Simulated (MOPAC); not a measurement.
# CHNS (isothiocyanic acid): RM1

We compute a structure relaxation of CHNS (isothiocyanic acid). 

The results are computed with MOPAC 23.2.5.

10 further runs of the same task are left out: 10 set aside as unsound or not needed.

### 1 Starting point

CHNS has 4 atoms, charge 0, and is taken as a singlet. SMILES: `N=C=S`. All atoms were displaced at random from a relaxed shape. The run starts from this shape.

Bond lengths: N1–C2 1.207 Å, C2–S3 1.532 Å, N1–H4 0.994 Å. Angles: N1–C2–S3 170.1°, C2–N1–H4 138.8°.

### 2 A geometry optimisation at RM1

File calc.mop:

```
SINGLET PRECISE GNORM=0.02 GRADIENTS DISP CYCLES=300 RM1 AUX(PRECISION=6) T=10M THREADS=1
RM1 optimise
N=C=S
N     -0.277236     0.597379    -0.446974
C      0.281343    -0.251060     0.204265
S      1.212381    -1.206188     0.958563
H     -1.202852     0.864093    -0.690773
```

Started as:

```console
mopac calc.mop
```

**Question.** What will come out? Wanted: total energy at the end; dipole moment; HOMO energy; LUMO energy; HOMO–LUMO gap; heat of formation.

Answer, from the run:

Level: RM1.

| quantity | value |
| --- | --- |
| total energy at the end | -19.71222 Eh |
| dipole moment | 4.42 D |
| HOMO energy | -9.32 eV |
| LUMO energy | 0.80 eV |
| HOMO–LUMO gap | 10.12 eV |
| heat of formation | 31.2 kcal/mol |

What this shows: At the final geometry: Bond lengths: N1–C2 1.171 Å, C2–S3 1.545 Å, N1–H4 0.983 Å. Angles: N1–C2–S3 180.0°, C2–N1–H4 180.0°. The optimisation took 23 steps and changed the energy by -0.091 eV. The measured heat of formation at 298 K is 30.5 kcal/mol (CRC Handbook of Chemistry and Physics); the method is off by +0.7 kcal/mol.

**Sources of the measured values.**

From CRC Handbook of Chemistry and Physics, for the gas at 298.15 K: heat of formation 30.5 kcal/mol.

Run time: the MOPAC run behind this (4 atoms in its input) took 0.08 s of wall time on one thread of Arm Neoverse N1. The host was shared, so the time is rough.
